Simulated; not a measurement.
**PH₄ (doublet): one geometry, many settings at distance P1–H2 = 1.822 Å**

What do other methods and options give for PH₄ (doublet) at this geometry, and how long do they take?

Method: the settings change from run to run; program: unnamed code, Gaussian basis.

15 further runs of the same task are left out: 11 that didn't finish, 4 set aside as unsound or not needed.

## 1. What is computed

The geometry derives from a PBE0/def2-TZVP stationary point (not a proven minimum). One bond is set to the value named and the two fragments are kept rigid.

5 atoms, charge 0, spin multiplicity 2.

Atoms are counted from 1 here; the program's logs count them from 0.

Bond lengths: P1–H3 1.410 Å, P1–H4 1.410 Å, P1–H5 1.519 Å. Angles: H3–P1–H4 99.8°, H3–P1–H5 92.8°, H4–P1–H5 92.8°.

As a file:

```
P     0.0450    0.0000    0.0087
H     0.1840    0.0000   -1.8080
H    -0.8633    1.0782    0.0087
H    -0.8633   -1.0782    0.0087
H     0.1609    0.0000    1.5234
```

## 2. NEVPT4(SD)(3,3)/6-31G

in.yaml reads:

```yaml
crystal:
  periodic: [false, false, false]
  atoms:
    - {symbol: P, position_ang: [0.044961, 0.000000, 0.008696]}
    - {symbol: H, position_ang: [0.184031, 0.000000, -1.807989]}
    - {symbol: H, position_ang: [-0.863296, 1.078238, 0.008696]}
    - {symbol: H, position_ang: [-0.863296, -1.078238, 0.008696]}
    - {symbol: H, position_ang: [0.160911, 0.000000, 1.523364]}
basis:
  gaussian: {orbitals: 6-31G}
magnetization: {spin_polarized: false, initial_magnetization: 1}
correlation: {method: fic_nevpt4_sd, electrons: all, active_space: {window: {electrons: 3, orbitals: 3}}}
accuracy: high
```

The run is started by

```console
> dft run in.yaml --threads 1 --pin off --events-out ev --progress --plain --max-ram 2393MiB
```

The log of the run:

```text
Functional definition: HF
  name "HF"
  cite "Fock, Z. Phys. 61, 126 (1930) doi:10.1007/BF01340294"
  parent pbe
  exchange = exact_x
  correlation = 0
472 factors; integrals over basis functions are off by at most 4.2e-9 eV
mean field evaluation 1: about -9329.3510 eV, gradient 8.2e0 eV
mean field evaluation 2: about -9329.3550 eV, gradient 8.2e0 eV
mean field evaluation 4: about -9329.8089 eV, gradient 9.0e-1 eV
mean field evaluation 8: about -9329.8682 eV, gradient 1.4e-4 eV
mean field evaluation 16: about -9329.8681 eV, gradient 3.0e-8 eV
mean field -9329.86809971 eV, -342.8663286528 hartree, gradient 3.0e-8 eV, S^2 0.750000; 0 other end points of the search recorded, 0 dependent functions left out
reference -9329.86809971 eV, -342.8663286528 hartree; 10, 9 occupied and 11, 12 virtual orbitals, 472 factors
state -9330.48492880 eV, -342.8889967037 hartree
state -9330.48492880 eV, -342.8889967037 hartree; corrected -9332.65922204 eV, -342.9689005062 hartree
state -9330.32516708 eV, -342.8831255688 hartree
state -9330.32516708 eV, -342.8831255688 hartree; corrected -9332.62745846 eV, -342.9677332161 hartree
state -9330.48492880 eV, -342.8889967037 hartree; corrected -9332.65922204 eV, -342.9689005062 hartree
Total energy: -9332.65922204 eV, -342.9689005062 hartree
```

It took 2.1 s on 1 thread of Intel Xeon Platinum 8259CL at 2.50GHz, shared host.

From the report: 9 determinants; active occupations 1.96, 1.00, 0.04.

## 3. BCCD on ROHF/STO-3G

in.yaml: that of step 2 with these lines changed.

```diff
@@ -9,5 +9,6 @@
 basis:
-  gaussian: {orbitals: 6-31G}
+  gaussian: {orbitals: STO-3G}
 magnetization: {spin_polarized: false, initial_magnetization: 1}
-correlation: {method: fic_nevpt4_sd, electrons: all, active_space: {window: {electrons: 3, orbitals: 3}}}
-accuracy: high
+hamiltonian: {pseudopotentials: {relativity: scalar}}
+correlation: {method: bccd, electrons: outside_noble_gas}
+output: {forces: true}
```

The command is unchanged.

The log of the run:

```text
Functional definition: HF
  name "HF"
  cite "Fock, Z. Phys. 61, 126 (1930) doi:10.1007/BF01340294"
  parent pbe
  exchange = exact_x
  correlation = 0
146 factors; integrals over basis functions are off by at most 2.0e-5 eV
mean field evaluation 1: about -9242.7603 eV, gradient 5.5e0 eV
mean field evaluation 2: about -9242.8041 eV, gradient 5.5e0 eV
mean field evaluation 4: about -9243.4048 eV, gradient 1.8e0 eV
mean field evaluation 8: about -9243.5532 eV, gradient 1.9e-2 eV
mean field evaluation 16: about -9243.5080 eV, gradient 4.0e-1 eV
mean field -9243.55319589 eV, -339.6943144436 hartree, gradient 1.6e-6 eV, S^2 0.750000; 0 other end points of the search recorded, 0 dependent functions left out
5 core orbitals not correlated: weight in the atoms' cores, before any rotation towards them, 1.000 or more for the frozen orbitals, at most 0.000 for the correlated occupied ones
reference -9243.55319589 eV, -339.6943144436 hartree; 5, 4 occupied and 3, 4 virtual orbitals, 146 factors
second order -1.26235744 eV of doubles, -0.06777043 eV of singles
cycle   1  -1.80571353 eV  change   -4.7e-1 eV  update   6.5e-2
cycle   2  -2.08137694 eV  change   -2.8e-1 eV  update   3.4e-2
cycle   3  -2.09961874 eV  change   -1.8e-2 eV  update   1.5e-2
cycle   4  -2.11235280 eV  change   -1.3e-2 eV  update   5.5e-3
cycle   5  -2.10459180 eV  change    7.8e-3 eV  update   1.4e-3
cycle   6  -2.10727822 eV  change   -2.7e-3 eV  update   5.1e-4
cycle   7  -2.10751238 eV  change   -2.3e-4 eV  update   1.2e-4
cycle   8  -2.10744163 eV  change    7.1e-5 eV  update   4.0e-5
cycle   9  -2.10745962 eV  change   -1.8e-5 eV  update   1.3e-5
cycle  10  -2.10745725 eV  change    2.4e-6 eV  update   4.2e-6
cycle  11  -2.10745697 eV  change    2.7e-7 eV  update   1.7e-6
the calculation of the forces begins
Total energy: -9245.66065286 eV, -339.7717620589 hartree
Relativity: scalar
Atom 0 at     0.044961     0.000000     0.008696 Å, force     1.143262     0.000000     1.450646 eV/Å
Atom 1 at     0.184031     0.000000    -1.807989 Å, force    -0.178052    -0.000000    -0.294638 eV/Å
Atom 2 at    -0.863296     1.078238     0.008696 Å, force    -0.329051    -0.335429    -0.016262 eV/Å
Atom 3 at    -0.863296    -1.078238     0.008696 Å, force    -0.329051     0.335429    -0.016262 eV/Å
Atom 4 at     0.160911     0.000000     1.523364 Å, force    -0.307108    -0.000000    -1.123483 eV/Å
Dipole moment:    -0.130884     0.000000     0.115014 e Å
```

Run time: 0.36 s. Hardware: 1 thread of Intel Xeon Platinum 8259CL at 2.50GHz, shared host.

From the report: correlation -2.1075 eV; largest double amplitude 0.08.

## 4. CASSCF(3,4)/6-31G

in.yaml: that of step 3 with these lines changed.

```diff
@@ -9,6 +9,4 @@
 basis:
-  gaussian: {orbitals: STO-3G}
+  gaussian: {orbitals: 6-31G, point_charges: [{charge: 0.50, position_ang: [4.619, 0.754, -0.844]}]}
 magnetization: {spin_polarized: false, initial_magnetization: 1}
-hamiltonian: {pseudopotentials: {relativity: scalar}}
-correlation: {method: bccd, electrons: outside_noble_gas}
-output: {forces: true}
+correlation: {active_space: {window: {electrons: 3, orbitals: 4}}}
```

Same command.

The log of the run:

```text
Functional definition: HF
  name "HF"
  cite "Fock, Z. Phys. 61, 126 (1930) doi:10.1007/BF01340294"
  parent pbe
  exchange = exact_x
  correlation = 0
268 factors; integrals over basis functions are off by at most 2.6e-4 eV
mean field evaluation 1: about -9329.4343 eV, gradient 8.2e0 eV
mean field evaluation 2: about -9329.4377 eV, gradient 8.2e0 eV
mean field evaluation 4: about -9329.9022 eV, gradient 9.3e-1 eV
mean field evaluation 8: about -9329.9631 eV, gradient 1.2e-4 eV
mean field -9329.96293189 eV, -342.8698136710 hartree, gradient 1.8e-6 eV, S^2 0.750000; 0 other end points of the search recorded, 0 dependent functions left out
reference -9329.96293189 eV, -342.8698136710 hartree; 10, 9 occupied and 11, 12 virtual orbitals, 268 factors
state -9330.66673984 eV, -342.8956781360 hartree
Total energy: -9330.66673984 eV, -342.8956781360 hartree
```

It took 0.45 s on 1 thread of Intel Xeon Platinum 8259CL at 2.50GHz, shared host.

From the report: 24 determinants; active occupations 1.96, 1.00, 0.04, 0.00.

## 5. BCCD on ROHF/def2-SVPD

in.yaml: that of step 4 with these lines changed.

```diff
@@ -9,4 +9,5 @@
 basis:
-  gaussian: {orbitals: 6-31G, point_charges: [{charge: 0.50, position_ang: [4.619, 0.754, -0.844]}]}
+  gaussian: {orbitals: def2-SVPD}
 magnetization: {spin_polarized: false, initial_magnetization: 1}
-correlation: {active_space: {window: {electrons: 3, orbitals: 4}}}
+correlation: {method: bccd, electrons: valence, diis_vectors: 12}
+output: {forces: true}
```

The command is unchanged.

The log of the run:

```text
Functional definition: HF
  name "HF"
  cite "Fock, Z. Phys. 61, 126 (1930) doi:10.1007/BF01340294"
  parent pbe
  exchange = exact_x
  correlation = 0
535 factors; integrals over basis functions are off by at most 1.3e-3 eV
mean field evaluation 1: about -9328.6352 eV, gradient 9.2e0 eV
mean field evaluation 2: about -9328.6371 eV, gradient 9.2e0 eV
mean field evaluation 4: about -9329.2463 eV, gradient 9.8e-1 eV
mean field evaluation 8: about -9329.2660 eV, gradient 2.9e-1 eV
mean field evaluation 16: about -9328.6352 eV, gradient 9.2e0 eV
mean field -9329.27415842 eV, -342.8445017128 hartree, gradient 9.6e-7 eV, S^2 0.750000; 0 other end points of the search recorded, 0 dependent functions left out
mean field evaluation 32: about -9329.5473 eV, gradient 1.0e-1 eV
5 core orbitals not correlated: weight in the atoms' cores, before any rotation towards them, 1.000 or more for the frozen orbitals, at most 0.000 for the correlated occupied ones
reference -9329.27415842 eV, -342.8445017128 hartree; 5, 4 occupied and 46, 47 virtual orbitals, 535 factors
second order -4.21204047 eV of doubles, -0.12247842 eV of singles
cycle   1  -5.00241245 eV  change   -6.6e-1 eV  update   6.6e-2
cycle   2  -5.22884266 eV  change   -2.3e-1 eV  update   2.8e-2
cycle   3  -5.24433661 eV  change   -1.5e-2 eV  update   1.2e-2
cycle   4  -5.24045929 eV  change    3.9e-3 eV  update   6.8e-3
cycle   5  -5.23865916 eV  change    1.8e-3 eV  update   2.9e-3
cycle   6  -5.23911567 eV  change   -4.6e-4 eV  update   9.1e-4
cycle   7  -5.23958359 eV  change   -4.7e-4 eV  update   3.5e-4
cycle   8  -5.23963422 eV  change   -5.1e-5 eV  update   1.6e-4
cycle   9  -5.23961867 eV  change    1.6e-5 eV  update   6.4e-5
cycle  10  -5.23963251 eV  change   -1.4e-5 eV  update   2.2e-5
cycle  11  -5.23963425 eV  change   -1.7e-6 eV  update   8.1e-6
cycle  12  -5.23963124 eV  change    3.0e-6 eV  update   2.7e-6
cycle  13  -5.23963185 eV  change   -6.1e-7 eV  update   8.8e-7
the calculation of the forces begins
Total energy: -9334.51379027 eV, -343.0370546319 hartree
Atom 0 at     0.044961     0.000000     0.008696 Å, force     0.351108     0.000000     0.105550 eV/Å
Atom 1 at     0.184031     0.000000    -1.807989 Å, force    -0.073173    -0.000000     0.794527 eV/Å
Atom 2 at    -0.863296     1.078238     0.008696 Å, force    -0.166099    -0.003145    -0.102026 eV/Å
Atom 3 at    -0.863296    -1.078238     0.008696 Å, force    -0.166099     0.003145    -0.102026 eV/Å
Atom 4 at     0.160911     0.000000     1.523364 Å, force     0.054264     0.000000    -0.696026 eV/Å
Dipole moment:    -0.086619     0.000000     0.137042 e Å
```

Wall time 7 s (1 thread of Intel Xeon Platinum 8259CL at 2.50GHz, shared host); peak memory 0.29 GiB.

From the report: correlation -5.2396 eV; largest double amplitude 0.04.

## 6. CCSDT(Q) on UHF/6-31G

in.yaml: that of step 5 with these lines changed.

```diff
@@ -9,5 +9,6 @@
 basis:
-  gaussian: {orbitals: def2-SVPD}
-magnetization: {spin_polarized: false, initial_magnetization: 1}
-correlation: {method: bccd, electrons: valence, diis_vectors: 12}
+  gaussian: {orbitals: 6-31G}
+magnetization: {spin_polarized: true, initial_magnetization: 1}
+correlation: {method: ccsdt_q, electrons: outside_noble_gas}
+accuracy: high
 output: {forces: true}
```

Same command.

The log of the run:

```text
Functional definition: HF
  name "HF"
  cite "Fock, Z. Phys. 61, 126 (1930) doi:10.1007/BF01340294"
  parent pbe
  exchange = exact_x
  correlation = 0
472 factors; integrals over basis functions are off by at most 4.2e-9 eV
mean field evaluation 1: about -9329.3497 eV, gradient 6.9e0 eV
mean field evaluation 2: about -9329.3539 eV, gradient 6.9e0 eV
mean field evaluation 4: about -9330.0375 eV, gradient 1.2e0 eV
mean field evaluation 8: about -9330.0826 eV, gradient 1.0e-2 eV
mean field evaluation 16: about -9329.9119 eV, gradient 2.5e0 eV
mean field -9330.08256747 eV, -342.8742101973 hartree, gradient 2.2e-8 eV, S^2 0.794826; 0 other end points of the search recorded, 0 dependent functions left out
5 core orbitals not correlated: weight in the atoms' cores, before any rotation towards them, 1.000 or more for the frozen orbitals, at most 0.000 for the correlated occupied ones
reference -9330.08256747 eV, -342.8742101973 hartree; 5, 4 occupied and 11, 12 virtual orbitals, 472 factors
second order -1.82761604 eV of doubles, -0.00000000 eV of singles
cycle   1  -2.26327728 eV  change   -4.4e-1 eV  update   6.0e-2
cycle   2  -2.53676357 eV  change   -2.7e-1 eV  update   3.0e-2
cycle   3  -2.56398477 eV  change   -2.7e-2 eV  update   1.1e-2
cycle   4  -2.57063305 eV  change   -6.6e-3 eV  update   4.6e-3
cycle   5  -2.57078263 eV  change   -1.5e-4 eV  update   1.8e-3
cycle   6  -2.57170211 eV  change   -9.2e-4 eV  update   7.3e-4
cycle   7  -2.57192394 eV  change   -2.2e-4 eV  update   2.1e-4
cycle   8  -2.57183117 eV  change    9.3e-5 eV  update   7.5e-5
cycle   9  -2.57183318 eV  change   -2.0e-6 eV  update   3.0e-5
cycle  10  -2.57184106 eV  change   -7.9e-6 eV  update   1.3e-5
cycle  11  -2.57184356 eV  change   -2.5e-6 eV  update   5.6e-6
cycle  12  -2.57184224 eV  change    1.3e-6 eV  update   2.2e-6
cycle  13  -2.57184144 eV  change    8.0e-7 eV  update   9.8e-7
cycle  14  -2.57184218 eV  change   -7.4e-7 eV  update   3.9e-7
cycle  15  -2.57184239 eV  change   -2.1e-7 eV  update   1.4e-7
cycle  16  -2.57184239 eV  change    5.4e-9 eV  update   5.2e-8
cycle  17  -2.57184234 eV  change    5.0e-8 eV  update   2.6e-8
cycle  18  -2.57184234 eV  change    1.5e-9 eV  update   1.9e-8
cycle  19  -2.57184234 eV  change    2.1e-9 eV  update   8.1e-9
cycle  20  -2.57184233 eV  change    2.0e-9 eV  update   3.5e-9
cycle  21  -2.57184233 eV  change   3.0e-10 eV  update   1.4e-9
cycle  22  -2.57184233 eV  change   1.5e-10 eV  update  5.0e-10
perturbative correction -0.00187091 eV, -0.0000687545 hartree
the calculation of the forces begins
Total energy: -9332.65628071 eV, -342.9687924143 hartree
Atom 0 at     0.044961     0.000000     0.008696 Å, force     1.031571    -0.000000     0.312454 eV/Å
Atom 1 at     0.184031     0.000000    -1.807989 Å, force    -0.012788    -0.000000    -0.161423 eV/Å
Atom 2 at    -0.863296     1.078238     0.008696 Å, force    -0.585039     0.590585    -0.142722 eV/Å
Atom 3 at    -0.863296    -1.078238     0.008696 Å, force    -0.585039    -0.590585    -0.142722 eV/Å
Atom 4 at     0.160911     0.000000     1.523364 Å, force     0.151294     0.000000     0.134412 eV/Å
Dipole moment:    -0.220924     0.000000     0.157909 e Å
```

Run time: 15 s. Hardware: 1 thread of Intel Xeon Platinum 8259CL at 2.50GHz, shared host.

From the report: ⟨S²⟩ of the determinant 0.795 (pure doublet: 0.75); correlation -2.5737 eV; T1 0.017; largest double amplitude 0.07.

## 7. All runs side by side

Where basis and cores are those of an earlier FCI/6-31G run (-9332.6567 eV), and the state is the same kind, the miss against it is given.

```csv
level,correlated,functions,energy (eV),from FCI (meV),time
"NEVPT4(SD)(3,3)/6-31G",all,21,-9332.6592,,2.1 s
BCCD on ROHF/STO-3G (relativity set),outside noble gas,13,-9245.6607,,0.36 s
"CASSCF(3,4)/6-31G (beside a point charge)",,21,-9330.6667,,0.45 s
BCCD on ROHF/def2-SVPD,valence,56,-9334.5138,,7 s
CCSDT(Q) on UHF/6-31G,outside noble gas,21,-9332.6563,0.4,15 s
```

## 8. Summary of results

```
quantity                                         value
    runs                                             5
quickest  BCCD on ROHF/STO-3G (relativity set), 0.36 s
 slowest                   CCSDT(Q) on UHF/6-31G, 15 s
```

What this shows: Total energies in different bases, with other cores or another treatment of relativity can't be set against each other. CCSDT(Q) on UHF/6-31G took 40 times as long as BCCD on ROHF/STO-3G (relativity set); the jobs differ in more than the method.
